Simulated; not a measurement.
# Band gap of GaS (P6₃/mmc, No. 194): levels of theory against measurement

Reference value: 2.5 eV (measured, temperature not stated, not corrected to a static lattice, compiled measured gap; kind and temperature not stated; as tabulated in Kothakonda et al. (2022), arXiv:2208.02841).

Task: What do LDA, PBE, PBEsol, PBEsol+SOC, PBE-D3(BJ), PBE-D4, rVV10, B3LYP (VWN-RPA form), dielectric-dependent PBEsol hybrid, HSE06, HSE06+SOC, PBE0 give, and how far is each from the reference?

Result: 
```
level (code)                                      value (eV)  cell (Å³/atom)  difference (eV)
-------------------------------------------  ---------------  --------------  ---------------
LDA                                   1.40 (direct)           21.57            -1.10
PBE                                 1.58 (indirect)           21.57            -0.92
PBEsol                              1.46 (indirect)           21.57            -1.04
PBEsol+SOC                          1.46 (indirect)           21.57            -1.04
PBE-D3(BJ)                                     1.56           21.56            -0.94
PBE-D4                                         1.48           21.23            -1.02
rVV10                                          1.17           22.43            -1.33
B3LYP (VWN-RPA form)                2.82 (indirect)           21.57            +0.32
dielectric-dependent PBEsol hybrid  2.29 (indirect)           21.57            -0.21
HSE06                               2.28 (indirect)           21.57            -0.22
HSE06+SOC                           2.27 (indirect)           21.57            -0.23
PBE0                                2.96 (indirect)           21.57            +0.46
```

Once the reference is moved by up to 0.18 eV (a margin picked here for doubts on the reference and the settings, and for temperature and zero-point motion) and values within 0.03 eV count as equal, the nearest can be dielectric-dependent PBEsol hybrid (-0.21 eV), HSE06 (-0.22 eV), HSE06+SOC (-0.23 eV) or B3LYP (VWN-RPA form) (+0.32 eV). Of all the levels in the table, rVV10 (-1.33 eV) misses by most.

Density-functional gaps are differences of (generalised) Kohn–Sham levels of a static lattice; semilocal ones lie below quasiparticle gaps as a rule. Measured gaps hold zero-point and thermal shifts unless a correction is named. Levels without +SOC have no spin–orbit coupling; where heavier elements are present it shifts gaps, mostly down, and can invert bands.  The dielectric-dependent PBEsol hybrid took an exact-exchange fraction of 0.150 (1/ε∞ as computed). PBE-D3(BJ), PBE-D4, rVV10: the gap is read on the k mesh or supercell of the run alone and can be too large. Values are at the measured cell; PBE-D3(BJ) at the level's own equilibrium cell; PBE-D4 at the level's own equilibrium cell; rVV10 at the level's own equilibrium cell. Cutoffs and k meshes differ between the levels. The program's density-functional and Hartree–Fock values are scalar-relativistic unless marked +SOC, with PAW data made under PBE.

Differences are worked out from the printed values.

The program is an electronic-structure code.
